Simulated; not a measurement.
**BH₂− (triplet): one geometry, many settings at scale of all distances = 1.109**

What do other methods and options give for BH₂− (triplet) at this geometry, and how long do they take?

Method: the settings change from run to run; program: unnamed code, Gaussian basis.

17 further runs of the same task are left out: 12 that didn't finish, 5 set aside as unsound or not needed.

## Step 1: The system

The geometry derives from a PBE0/def2-TZVPD stationary point (not a proven minimum). All distances are scaled together.

3 atoms, charge -1, spin multiplicity 3.

Atoms are counted from 1 here; the program's logs count them from 0.

Bond lengths: B1–H2 1.341 Å, B1–H3 1.341 Å. Angles: H2–B1–H3 128.9°.

## Step 2: MP2 on ROHF/6-31++G**

in.yaml reads:

```yaml
crystal:
  periodic: [false, false, false]
  atoms:
    - {symbol: B, position_ang: [0.000000, -0.090820, 0.000000]}
    - {symbol: H, position_ang: [0.000000, 0.487062, -1.210000]}
    - {symbol: H, position_ang: [0.000000, 0.487062, 1.210000]}
basis:
  gaussian: {orbitals: "6-31++G**"}
total_charge: -1
magnetization: {spin_polarized: false, initial_magnetization: 2}
correlation: {method: mp2, electrons: valence}
```

Run with:

```sh
$ dft run in.yaml --threads 1 --pin off --events-out ev --progress --plain --max-ram 2393MiB
```

The program printed:

```text
Functional definition: HF
  name "HF"
  cite "Fock, Z. Phys. 61, 126 (1930) doi:10.1007/BF01340294"
  parent pbe
  exchange = exact_x
  correlation = 0
279 factors; integrals over basis functions are off by at most 1.1e-3 eV
mean field evaluation 1: about -697.2039 eV, gradient 1.5e1 eV
mean field evaluation 2: about -697.2140 eV, gradient 1.5e1 eV
mean field evaluation 4: about -699.8481 eV, gradient 2.2e0 eV
mean field evaluation 8: about -699.9421 eV, gradient 2.0e-1 eV
mean field -699.94292370 eV, -25.7224280074 hartree, gradient 2.9e-6 eV, S^2 2.000000; 0 other end points of the search recorded, 0 dependent functions left out
mean field evaluation 16: about -698.2488 eV, gradient 9.9e0 eV
1 core orbitals not correlated: weight in the atoms' cores, before any rotation towards them, 1.000 or more for the frozen orbitals, at most 0.000 for the correlated occupied ones
reference -699.94292370 eV, -25.7224280074 hartree; 4, 2 occupied and 26, 28 virtual orbitals, 279 factors
second order -2.20914654 eV of doubles, -0.03273582 eV of singles
Total energy: -702.18480606 eV, -25.8048156648 hartree
```

Run time: 0.15 s. Hardware: 1 thread of AMD EPYC 7R43, shared host.

## Step 3: MRCISD+Q(2,3)/6-31++G**

Changes to in.yaml since step 2:

```diff
@@ -10,2 +10,4 @@
 magnetization: {spin_polarized: false, initial_magnetization: 2}
-correlation: {method: mp2, electrons: valence}
+hamiltonian: {pseudopotentials: {relativity: none}}
+correlation: {method: fic_mrcisd_q, electrons: all, active_space: {window: {electrons: 2, orbitals: 3}}}
+scf: {lower_state_search: light}
```

Launched as before.

The program printed (excerpt; [...] marks lines left out):

```text
Functional definition: HF
  name "HF"
  cite "Fock, Z. Phys. 61, 126 (1930) doi:10.1007/BF01340294"
  parent pbe
[...]
279 factors; integrals over basis functions are off by at most 1.1e-3 eV
[...]
mean field -699.94292370 eV, -25.7224280074 hartree, gradient 2.9e-6 eV, S^2 2.000000; 0 other end points of the search recorded, 0 dependent functions left out
reference -699.94292370 eV, -25.7224280074 hartree; 5, 3 occupied and 26, 28 virtual orbitals, 279 factors
state -699.94292370 eV, -25.7224280074 hartree
contracted CI cycle   1: correlation 0.00000000 eV, 0.0000000000 hartree, residual 1.49e1 eV
contracted CI cycle   2: correlation -2.68306372 eV, -0.0986007729 hartree, residual 2.15e0 eV
contracted CI cycle   3: correlation -2.76914906 eV, -0.1017643508 hartree, residual 5.75e-1 eV
contracted CI cycle   4: correlation -2.77649096 eV, -0.1020341607 hartree, residual 1.97e-1 eV
contracted CI cycle   5: correlation -2.77737270 eV, -0.1020665642 hartree, residual 7.53e-2 eV
contracted CI cycle   6: correlation -2.77748874 eV, -0.1020708287 hartree, residual 2.38e-2 eV
contracted CI cycle   7: correlation -2.77749885 eV, -0.1020712002 hartree, residual 7.40e-3 eV
contracted CI cycle   8: correlation -2.77750003 eV, -0.1020712435 hartree, residual 2.68e-3 eV
contracted CI cycle   9: correlation -2.77750020 eV, -0.1020712497 hartree, residual 9.53e-4 eV
state -699.94292370 eV, -25.7224280074 hartree; corrected -702.89203821 eV, -25.8308059671 hartree
WARN: 1 active orbitals are nearly empty or full. The corrections depend on them more than the energy does, and are more stable in an active space without them
Total energy: -702.89203821 eV, -25.8308059671 hartree
```

It took 0.45 s on 1 thread of AMD EPYC 7R43, shared host.

From the report: 2 determinants; active occupations 1.00, 1.00, 0.00. The report marks this result as in doubt.

## Step 4: MRCISD+Q(6,5)/6-31++G**

in.yaml reads:

```yaml
crystal:
  periodic: [false, false, false]
  atoms:
    - {symbol: B, position_ang: [0.000000, -0.090820, 0.000000]}
    - {symbol: H, position_ang: [0.000000, 0.487062, -1.210000]}
    - {symbol: H, position_ang: [0.000000, 0.487062, 1.210000]}
basis:
  gaussian: {orbitals: "6-31++G**"}
total_charge: -1
magnetization: {spin_polarized: false, initial_magnetization: 2}
correlation: {method: fic_mrcisd_q, electrons: outside_noble_gas, active_space: {window: {electrons: 6, orbitals: 5}}}
accuracy: high
```

Same command.

The program printed (excerpt; [...] marks lines left out):

```text
Functional definition: HF
  name "HF"
  cite "Fock, Z. Phys. 61, 126 (1930) doi:10.1007/BF01340294"
  parent pbe
[...]
572 factors; integrals over basis functions are off by at most 2.6e-9 eV
[...]
mean field -699.94293734 eV, -25.7224285090 hartree, gradient 2.3e-8 eV, S^2 2.000000; 0 other end points of the search recorded, 0 dependent functions left out
reference -699.94293734 eV, -25.7224285090 hartree; 5, 3 occupied and 26, 28 virtual orbitals, 572 factors
state -700.39698415 eV, -25.7391144215 hartree
contracted CI cycle   1: correlation 0.00000000 eV, 0.0000000000 hartree, residual 1.19e1 eV
contracted CI cycle   2: correlation -2.11519326 eV, -0.0777319187 hartree, residual 2.54e0 eV
contracted CI cycle   3: correlation -2.23575974 eV, -0.0821626549 hartree, residual 7.96e-1 eV
contracted CI cycle   4: correlation -2.24898824 eV, -0.0826487933 hartree, residual 2.48e-1 eV
[...]
contracted CI cycle   7: correlation -2.25038751 eV, -0.0827002158 hartree, residual 1.03e-2 eV
contracted CI cycle   8: correlation -2.25038975 eV, -0.0827002979 hartree, residual 3.63e-3 eV
contracted CI cycle   9: correlation -2.25038999 eV, -0.0827003066 hartree, residual 1.27e-3 eV
contracted CI cycle  10: correlation -2.25039002 eV, -0.0827003078 hartree, residual 4.64e-4 eV
contracted CI cycle  11: correlation -2.25039002 eV, -0.0827003080 hartree, residual 1.67e-4 eV
contracted CI cycle  12: correlation -2.25039002 eV, -0.0827003080 hartree, residual 5.37e-5 eV
contracted CI cycle  13: correlation -2.25039002 eV, -0.0827003080 hartree, residual 1.91e-5 eV
contracted CI cycle  14: correlation -2.25039002 eV, -0.0827003080 hartree, residual 6.24e-6 eV
contracted CI cycle  15: correlation -2.25039002 eV, -0.0827003080 hartree, residual 2.05e-6 eV
state -700.39698415 eV, -25.7391144215 hartree; corrected -702.76549811 eV, -25.8261557041 hartree
Total energy: -702.76549811 eV, -25.8261557041 hartree
```

It took 0.66 s on 1 thread of AMD EPYC 7R43, shared host.

From the report: 48 determinants; active occupations 2.00, 1.97, 1.00, 1.00, 0.03.

## Step 5: NEVPT2(4,5)/6-31++G**

Changes to in.yaml since step 4:

```diff
@@ -10,3 +10,4 @@
 magnetization: {spin_polarized: false, initial_magnetization: 2}
-correlation: {method: fic_mrcisd_q, electrons: outside_noble_gas, active_space: {window: {electrons: 6, orbitals: 5}}}
+correlation: {method: sc_nevpt2, electrons: outside_noble_gas, active_space: {window: {electrons: 4, orbitals: 5}, states: [{multiplicity: 3, weights: [1, 1]}]}}
 accuracy: high
+scf: {lower_state_search: full}
```

The command is unchanged.

The program printed (excerpt; [...] marks lines left out):

```text
Functional definition: HF
  name "HF"
  cite "Fock, Z. Phys. 61, 126 (1930) doi:10.1007/BF01340294"
  parent pbe
[...]
572 factors; integrals over basis functions are off by at most 2.6e-9 eV
[...]
mean field -699.94293734 eV, -25.7224285090 hartree, gradient 2.3e-8 eV, S^2 2.000000; 4 other end points of the search recorded, 0 dependent functions left out
reference -699.94293734 eV, -25.7224285090 hartree; 5, 3 occupied and 26, 28 virtual orbitals, 572 factors
state -700.33847274 eV, -25.7369641666 hartree
state -698.57336235 eV, -25.6720975564 hartree
state -700.33847274 eV, -25.7369641666 hartree; corrected -702.18151878 eV, -25.8046948595 hartree
state -698.57336235 eV, -25.6720975564 hartree; corrected -700.20299932 eV, -25.7319856102 hartree
Total energy: -701.19225905 eV, -25.7683402348 hartree
```

Wall time 0.69 s (1 thread of AMD EPYC 7R43, shared host).

From the report: 48 determinants; active occupations (of the averaged states) 1.97, 1.00, 0.50, 0.50, 0.02.

## Step 6: MRCISD+Q(2,5)/6-31++G**

in.yaml reads:

```yaml
crystal:
  periodic: [false, false, false]
  atoms:
    - {symbol: B, position_ang: [0.000000, -0.090820, 0.000000]}
    - {symbol: H, position_ang: [0.000000, 0.487062, -1.210000]}
    - {symbol: H, position_ang: [0.000000, 0.487062, 1.210000]}
basis:
  gaussian: {orbitals: "6-31++G**"}
total_charge: -1
magnetization: {spin_polarized: false, initial_magnetization: 2}
correlation: {method: fic_mrcisd_q, electrons: outside_noble_gas, active_space: {window: {electrons: 2, orbitals: 5}}}
scf: {lower_state_search: light}
```

The command is unchanged.

The program printed (excerpt; [...] marks lines left out):

```text
Functional definition: HF
  name "HF"
  cite "Fock, Z. Phys. 61, 126 (1930) doi:10.1007/BF01340294"
  parent pbe
[...]
279 factors; integrals over basis functions are off by at most 1.1e-3 eV
[...]
mean field -699.94292370 eV, -25.7224280074 hartree, gradient 2.9e-6 eV, S^2 2.000000; 0 other end points of the search recorded, 0 dependent functions left out
reference -699.94292370 eV, -25.7224280074 hartree; 5, 3 occupied and 26, 28 virtual orbitals, 279 factors
state -700.09491054 eV, -25.7280134209 hartree
contracted CI cycle   1: correlation 0.00000000 eV, 0.0000000000 hartree, residual 1.27e1 eV
contracted CI cycle   2: correlation -2.42307993 eV, -0.0890465449 hartree, residual 2.28e0 eV
contracted CI cycle   3: correlation -2.52912445 eV, -0.0929436093 hartree, residual 6.85e-1 eV
contracted CI cycle   4: correlation -2.53767665 eV, -0.0932578968 hartree, residual 1.74e-1 eV
contracted CI cycle   5: correlation -2.53834754 eV, -0.0932825517 hartree, residual 5.05e-2 eV
contracted CI cycle   6: correlation -2.53840895 eV, -0.0932848083 hartree, residual 1.89e-2 eV
contracted CI cycle   7: correlation -2.53841667 eV, -0.0932850920 hartree, residual 6.21e-3 eV
contracted CI cycle   8: correlation -2.53841760 eV, -0.0932851264 hartree, residual 2.30e-3 eV
contracted CI cycle   9: correlation -2.53841773 eV, -0.0932851309 hartree, residual 7.08e-4 eV
state -700.09491054 eV, -25.7280134209 hartree; corrected -702.77949996 eV, -25.8266702625 hartree
WARN: 1 active orbitals are nearly empty or full. The corrections depend on them more than the energy does, and are more stable in an active space without them
Total energy: -702.77949996 eV, -25.8266702625 hartree
```

Run time: 0.75 s. Hardware: 1 thread of AMD EPYC 7R43, shared host.

From the report: 8 determinants; active occupations 0.99, 0.99, 0.01, 0.01, 0.00. The report marks this result as in doubt.

## Step 7: NEVPT2(4,10)/cc-pVDZ

in.yaml reads:

```yaml
crystal:
  periodic: [false, false, false]
  atoms:
    - {symbol: B, position_ang: [0.000000, -0.090820, 0.000000]}
    - {symbol: H, position_ang: [0.000000, 0.487062, -1.210000]}
    - {symbol: H, position_ang: [0.000000, 0.487062, 1.210000]}
basis:
  gaussian: {orbitals: cc-pVDZ}
total_charge: -1
magnetization: {spin_polarized: false, initial_magnetization: 2}
correlation: {method: sc_nevpt2, electrons: outside_noble_gas, active_space: {window: {electrons: 4, orbitals: 10}}}
```

Launched as before.

The program printed:

```text
Functional definition: HF
  name "HF"
  cite "Fock, Z. Phys. 61, 126 (1930) doi:10.1007/BF01340294"
  parent pbe
  exchange = exact_x
  correlation = 0
221 factors; integrals over basis functions are off by at most 9.0e-4 eV
mean field evaluation 1: about -698.3075 eV, gradient 1.1e1 eV
mean field evaluation 2: about -698.3080 eV, gradient 1.1e1 eV
mean field evaluation 4: about -699.6301 eV, gradient 1.1e0 eV
mean field evaluation 8: about -699.6500 eV, gradient 1.4e-3 eV
mean field -699.64995872 eV, -25.7116617433 hartree, gradient 4.3e-6 eV, S^2 2.000000; 0 other end points of the search recorded, 0 dependent functions left out
reference -699.64995872 eV, -25.7116617433 hartree; 5, 3 occupied and 19, 21 virtual orbitals, 221 factors
state -700.90604733 eV, -25.7578221481 hartree
state -700.90604733 eV, -25.7578221481 hartree; corrected -702.09709203 eV, -25.8015922336 hartree
Total energy: -702.09709203 eV, -25.8015922336 hartree
```

It took 4.1 s on 1 thread of AMD EPYC 7R43, shared host.

From the report: 1,008 determinants; active occupations 1.95, 0.99, 0.99, 0.02, 0.01, 0.01, 0.01, 0.00, 0.00, 0.00.

## Step 8: All runs side by side

Where basis and cores are those of an earlier FCI/6-31++G** run (-702.7822 eV), and the state is the same kind, the miss against it is given. † marks a result that the program doubts.

```csv
level,correlated,functions,energy (eV),from FCI (meV),time
MP2 on ROHF/6-31++G**,valence,31,-702.1848,597.4,0.15 s
"MRCISD+Q(2,3)/6-31++G** †",all,31,-702.8920,,0.45 s
"MRCISD+Q(6,5)/6-31++G**",outside noble gas,31,-702.7655,16.7,0.66 s
"NEVPT2(4,5)/6-31++G** (mean of several states)",outside noble gas,31,-701.1923,,0.69 s
"MRCISD+Q(2,5)/6-31++G** †",outside noble gas,31,-702.7795,2.7,0.75 s
"NEVPT2(4,10)/cc-pVDZ",outside noble gas,24,-702.0971,,4.1 s
```

## Step 9: What came out

```
quantity                          value
    runs                              6
quickest  MP2 on ROHF/6-31++G**, 0.15 s
 slowest    NEVPT2(4,10)/cc-pVDZ, 4.1 s
```

What this shows: Total energies in different bases, with other cores or another treatment of relativity can't be set against each other. NEVPT2(4,10)/cc-pVDZ took 27 times as long as MP2 on ROHF/6-31++G**; the jobs differ in more than the method. Among the correlated runs with a miss given, it spans +3 to +597 meV.
